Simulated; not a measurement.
# AlSiH (triplet): one geometry, many settings at a displaced geometry (v2)

What do other methods and options give for AlSiH (triplet) at this geometry, and how long do they take?

Computed with an electronic-structure code, Gaussian basis. Level: the settings change from run to run.

24 further runs of the same task are left out: 8 that didn't finish, 16 set aside as unsound or not needed.

## 1. The geometry

The geometry is a PBE0/def2-TZVP stationary point (not a proven minimum) with its atoms shifted at random (size 0.100 Å).

3 atoms, charge 0, spin multiplicity 3.

Atoms are counted from 1 here; the program's logs count them from 0.

Bond lengths: Si1–Al2 2.385 Å, Si1–H3 1.579 Å. Angles: Al2–Si1–H3 56.6°.

Geometry (Å):

```xyz
3
AlHSi
Si    0.0809   -0.0396    1.1598
Al   -0.0840   -0.0070   -1.2189
H    -0.0073    1.2901    0.3132
```

## 2. BCCD on UHF/def2-mTZVP

in.yaml

```yaml
crystal:
  periodic: [false, false, false]
  atoms:
    - {symbol: Si, position_ang: [0.080919, -0.039558, 1.159772]}
    - {symbol: Al, position_ang: [-0.083955, -0.007016, -1.218925]}
    - {symbol: H, position_ang: [-0.007335, 1.290076, 0.313205]}
basis:
  gaussian: {orbitals: def2-mTZVP, point_charges: [{charge: -1.00, position_ang: [3.572, -0.668, -0.531]}]}
magnetization: {spin_polarized: true, initial_magnetization: 2}
correlation: {method: bccd, electrons: valence, diis_vectors: 12}
scf: {lower_state_search: off}
```

On the command line:

```sh
$ dft run in.yaml --threads 1 --pin off --events-out ev --progress --plain --max-ram 2393MiB
```

What it wrote, cut to the lines that bear on the results:

```text
Functional definition: HF
  name "HF"
  cite "Fock, Z. Phys. 61, 126 (1930) doi:10.1007/BF01340294"
  parent pbe
[...]
410 factors; integrals over basis functions are off by at most 8.7e-4 eV
[...]
mean field -14459.14868078 eV, -531.3639132557 hartree, gradient 4.3e-6 eV, S^2 2.070694; 0 other end points of the search recorded, 0 dependent functions left out
10 core orbitals not correlated: weight in the atoms' cores, before any rotation towards them, 1.000 or more for the frozen orbitals, at most 0.000 for the correlated occupied ones
reference -14459.14868078 eV, -531.3639132557 hartree; 5, 3 occupied and 32, 34 virtual orbitals, 410 factors
second order -2.66002245 eV of doubles, -0.00000000 eV of singles
cycle   1  -3.20470053 eV  change   -5.4e-1 eV  update   8.6e-2
[...]
cycle  14  -3.50075914 eV  change   -3.0e-6 eV  update   5.9e-6
Total energy: -14462.64943992 eV, -531.4925637813 hartree
Checks for a lower state left out: stability, starts, cluster_reference, orbital_swaps, neighbouring_geometries, increment
```

It took 0.81 s on 1 thread of Arm Neoverse V1, shared host.

From the report: ⟨S²⟩ of the determinant 2.071 (pure triplet: 2.00); correlation -3.5008 eV; largest double amplitude 0.06.

## 3. HF/6-31G

in.yaml

```yaml
crystal:
  periodic: [false, false, false]
  atoms:
    - {symbol: Si, position_ang: [0.080919, -0.039558, 1.159772]}
    - {symbol: Al, position_ang: [-0.083955, -0.007016, -1.218925]}
    - {symbol: H, position_ang: [-0.007335, 1.290076, 0.313205]}
basis:
  gaussian: {orbitals: 6-31G}
magnetization: {spin_polarized: true, initial_magnetization: 2}
hamiltonian: {xc: hf}
accuracy: high
scf: {lower_state_search: off}
output: {orbitals: {seedname: orbitals}}
```

Launched as before.

What it wrote:

```text
Functional definition: HF
  name "HF"
  cite "Fock, Z. Phys. 61, 126 (1930) doi:10.1007/BF01340294"
  parent pbe
  exchange = exact_x
  correlation = 0
these checks for a lower state are left out or cut short: stability, starts, cluster_reference, orbital_swaps, neighbouring_geometries, increment
594 factors; integrals over basis functions are off by at most 3.9e-9 eV
mean field evaluation 1: about -14456.5001 eV, gradient 5.3e0 eV
mean field evaluation 2: about -14456.5046 eV, gradient 5.3e0 eV
mean field evaluation 4: about -14457.0004 eV, gradient 1.1e0 eV
mean field evaluation 8: about -14457.0445 eV, gradient 1.1e-2 eV
mean field evaluation 16: about -14457.0445 eV, gradient 3.0e-8 eV
mean field -14457.04448554 eV, -531.2865855070 hartree, gradient 3.0e-8 eV, S^2 2.047944; 0 other end points of the search recorded, 0 dependent functions left out
reference -14457.04448554 eV, -531.2865855070 hartree; 15, 13 occupied and 13, 15 virtual orbitals, 594 factors
Total energy: -14457.04448554 eV, -531.2865855070 hartree
Checks for a lower state left out: stability, starts, cluster_reference, orbital_swaps, neighbouring_geometries, increment
```

Run time: 0.36 s. Hardware: 1 thread of Arm Neoverse V1, shared host.

From the report: ⟨S²⟩ of the determinant 2.048 (pure triplet: 2.00).

## 4. BCCD(T) on UHF/6-31G

Edit in.yaml of step 3 so:

```diff
@@ -9,5 +9,3 @@
 magnetization: {spin_polarized: true, initial_magnetization: 2}
-hamiltonian: {xc: hf}
-accuracy: high
-scf: {lower_state_search: off}
-output: {orbitals: {seedname: orbitals}}
+correlation: {method: bccd_t, electrons: outside_noble_gas}
+output: {forces: true}
```

Launched as before.

What it wrote, cut to the lines that bear on the results:

```text
Functional definition: HF
  name "HF"
  cite "Fock, Z. Phys. 61, 126 (1930) doi:10.1007/BF01340294"
  parent pbe
[...]
310 factors; integrals over basis functions are off by at most 2.1e-4 eV
[...]
mean field -14457.04441115 eV, -531.2865827732 hartree, gradient 2.9e-6 eV, S^2 2.047942; 4 other end points of the search recorded, 0 dependent functions left out
determinant -14457.04441115 eV, -531.2865827732 hartree, with singles and doubles -14459.51007569 eV, -531.3771942738 hartree
determinant -14454.71116031 eV, -531.2008373863 hartree, with singles and doubles -14457.02578948 eV, -531.2858984395 hartree
determinant -14454.36943069 eV, -531.1882790545 hartree, with singles and doubles -14456.64955274 eV, -531.2720719943 hartree
10 core orbitals not correlated: weight in the atoms' cores, before any rotation towards them, 1.000 or more for the frozen orbitals, at most 0.000 for the correlated occupied ones
reference -14457.04441115 eV, -531.2865827732 hartree; 5, 3 occupied and 13, 15 virtual orbitals, 310 factors
second order -1.73596871 eV of doubles, -0.00000000 eV of singles
cycle   1  -2.45855880 eV  change    7.1e-3 eV  update   1.4e-2
[...]
cycle  14  -2.45100712 eV  change    4.8e-8 eV  update   2.9e-7
perturbative correction -0.08722990 eV, -0.0032056398 hartree
[...]
Total energy: -14459.58264817 eV, -531.3798612632 hartree
Atom 0 at     0.080919    -0.039558     1.159772 Å, force     0.115020    -0.723518     1.431542 eV/Å
Atom 1 at    -0.083955    -0.007016    -1.218925 Å, force    -0.082614    -0.235926    -1.273918 eV/Å
Atom 2 at    -0.007335     1.290076     0.313205 Å, force    -0.032406     0.959444    -0.157624 eV/Å
Dipole moment:    -0.021210     0.006097    -0.305387 e Å
```

Wall time 1.2 s (1 thread of Arm Neoverse V1, shared host).

From the report: ⟨S²⟩ of the determinant 2.048 (pure triplet: 2.00); correlation -2.5382 eV; largest double amplitude 0.10.

## 5. BCCD/6-31G

Edit in.yaml of step 4 so:

```diff
@@ -9,3 +9,5 @@
 magnetization: {spin_polarized: true, initial_magnetization: 2}
-correlation: {method: bccd_t, electrons: outside_noble_gas}
-output: {forces: true}
+hamiltonian: {xc: {name: B3LYP}}
+correlation: {method: bccd, electrons: all, diis_vectors: 1}
+accuracy: high
+scf: {omitted_lower_state_checks: [cluster_reference]}
```

Launched as before.

What it wrote, cut to the lines that bear on the results:

```text
Functional definition: B3LYP
  name "B3LYP"
  cite "Stephens, Devlin, Chabalowski & Frisch, J. Phys. Chem. 98, 11623 (1994) doi:10.1021/j100096a001"
  cite "Becke, Phys. Rev. A 38, 3098 (1988) doi:10.1103/PhysRevA.38.3098"
  cite "Lee, Yang & Parr, Phys. Rev. B 37, 785 (1988) doi:10.1103/PhysRevB.37.785"
  cite "Vosko, Wilk & Nusair, Can. J. Phys. 58, 1200 (1980) doi:10.1139/p80-159"
[...]
594 factors; integrals over basis functions are off by at most 3.9e-9 eV
[...]
mean field -14487.63712304 eV, -532.4108441986 hartree, gradient 4.1e-8 eV, S^2 2.005961; 0 other end points of the search recorded, 0 dependent functions left out
reference -14456.72657207 eV, -531.2749024025 hartree; 15, 13 occupied and 13, 15 virtual orbitals, 594 factors
second order -2.22475520 eV of doubles, -0.21836522 eV of singles
cycle   1  -2.73989060 eV  change   -3.0e-1 eV  update   7.4e-2
[...]
cycle  37  -2.94817834 eV  change   1.9e-10 eV  update   2.3e-9
Total energy: -14459.67475041 eV, -531.3832459581 hartree
Checks for a lower state left out: cluster_reference
```

It took 6 s on 1 thread of Arm Neoverse V1, shared host.

From the report: ⟨S²⟩ of the determinant 2.006 (pure triplet: 2.00); correlation -2.9482 eV; largest double amplitude 0.10.

## 6. MRCISD+Q(relaxed)(2,7)/def2-SVP

in.yaml

```yaml
crystal:
  periodic: [false, false, false]
  atoms:
    - {symbol: Si, position_ang: [0.080919, -0.039558, 1.159772]}
    - {symbol: Al, position_ang: [-0.083955, -0.007016, -1.218925]}
    - {symbol: H, position_ang: [-0.007335, 1.290076, 0.313205]}
basis:
  gaussian: {orbitals: def2-SVP}
magnetization: {spin_polarized: false, initial_magnetization: 2}
correlation: {method: fic_mrcisd_q_relaxed, electrons: outside_noble_gas, active_space: {window: {electrons: 2, orbitals: 7}, states: [{multiplicity: 3, weights: [1, 0.5, 1]}]}}
```

The command is unchanged.

What it wrote, cut to the lines that bear on the results:

```text
Functional definition: HF
  name "HF"
  cite "Fock, Z. Phys. 61, 126 (1930) doi:10.1007/BF01340294"
  parent pbe
[...]
638 factors; integrals over basis functions are off by at most 1.3e-7 eV
[...]
mean field -14453.92516122 eV, -531.1719524524 hartree, gradient 2.1e-6 eV, S^2 2.000000; 2 other end points of the search recorded, 0 dependent functions left out
reference -14453.92516122 eV, -531.1719524524 hartree; 15, 13 occupied and 26, 28 virtual orbitals, 638 factors
state -14453.96811489 eV, -531.1735309708 hartree
state -14451.39236470 eV, -531.0788738972 hartree
state -14451.14095815 eV, -531.0696348769 hartree
contracted CI cycle   1: correlation 0.00000000 eV, 0.0000000000 hartree, residual 1.27e1 eV
contracted CI cycle   2: correlation -3.72578770 eV, -0.1369201725 hartree, residual 2.70e0 eV
[...]
contracted CI cycle  15: correlation -4.04904806 eV, -0.1487997718 hartree, residual 1.66e-2 eV
contracted CI cycle  16: correlation -4.04905754 eV, -0.1488001202 hartree, residual 6.79e-3 eV
contracted CI cycle  17: correlation -4.04905932 eV, -0.1488001855 hartree, residual 3.96e-3 eV
contracted CI cycle  18: correlation -4.04905987 eV, -0.1488002057 hartree, residual 2.36e-3 eV
contracted CI cycle  19: correlation -4.04906013 eV, -0.1488002153 hartree, residual 1.50e-3 eV
contracted CI cycle  20: correlation -4.04906022 eV, -0.1488002187 hartree, residual 8.69e-4 eV
contracted CI cycle  21: correlation -4.04906036 eV, -0.1488002235 hartree, residual 2.42e-3 eV
contracted CI cycle  22: correlation -4.04906012 eV, -0.1488002149 hartree, residual 1.48e-3 eV
contracted CI cycle  23: correlation -4.04906017 eV, -0.1488002168 hartree, residual 4.66e-4 eV
state -14451.14095815 eV, -531.0696348769 hartree; corrected -14455.78568616 eV, -531.2403254829 hartree
Total energy: -14456.89433963 eV, -531.2810677465 hartree
```

It took 4.9 s on 1 thread of Arm Neoverse V1, shared host.

From the report: 24 determinants; active occupations (of the averaged states) 0.89, 0.49, 0.30, 0.30, 0.01, 0.00, 0.00.

## 7. The runs in one table

Where basis and cores are those of an earlier FCI/6-31G run (-14459.6165 eV), and the state is the same kind, the miss against it is given.

| level | correlated | functions | energy (eV) | from FCI (meV) | time |
| --- | --- | --- | --- | --- | --- |
| BCCD on UHF/def2-mTZVP (beside a point charge) | valence | 47 | -14462.6494 |  | 0.81 s |
| HF/6-31G |  | 28 | -14457.0445 | 2572.0 | 0.36 s |
| BCCD(T) on UHF/6-31G | outside noble gas | 28 | -14459.5826 | 33.8 | 1.2 s |
| BCCD/6-31G (on B3LYP orbitals) | all | 28 | -14459.6748 |  | 6 s |
| MRCISD+Q(relaxed)(2,7)/def2-SVP (mean of several states) | outside noble gas | 41 | -14456.8943 |  | 4.9 s |

## 8. What came out

| quantity | value |
| --- | --- |
| runs | 5 |
| quickest | HF/6-31G, 0.36 s |
| slowest | BCCD/6-31G (on B3LYP orbitals), 6 s |

What this shows: Total energies in different bases, with other cores or another treatment of relativity can't be set against each other. BCCD/6-31G (on B3LYP orbitals) took 17 times as long as HF/6-31G; the jobs differ in more than the method. Hartree-Fock, CASSCF and CASCI lack dynamic correlation by design.
